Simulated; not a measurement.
How well does each level of theory give the static dielectric constant of fluorite CdF2?

Reference value: 8.1 (measured, 300 K, no zero-point or thermal correction; as tabulated in Rakita et al. (2019), arXiv:1907.03971).

**Question.** What do LDA, PBE, PBEsol, r²SCAN give, and how far is each from the reference?

**Answer.** 
| level (code) | value | cell (Å³/atom) | difference (%) |
|---|---|---|---|
| LDA | 7.93 | 12.39 | -2.1 |
| PBE | 9.79 | 13.72 | +21 |
| PBEsol | 8.76 | 13.00 | +8.1 |
| r²SCAN | 7.88 | 13.03 | -2.7 |

Once the reference is moved by up to 5.0 % (a margin picked here for doubts on the reference and the settings, and for temperature and zero-point motion) and values within 1.7 % count as equal, the nearest can be LDA (-2.1 %), r²SCAN (-2.7 %) or PBEsol (+8.1 %). Farthest off among them: PBE (+21 %).

The measured value isn't corrected to a static lattice, so vibrations enter the comparison.  Each level is taken at its own relaxed cell. Cutoffs differ between the levels. The program's density-functional and Hartree–Fock values are scalar-relativistic unless marked +SOC, with PAW data made under PBE.

Differences are worked out from the printed values.

The program is a code for electronic structure.
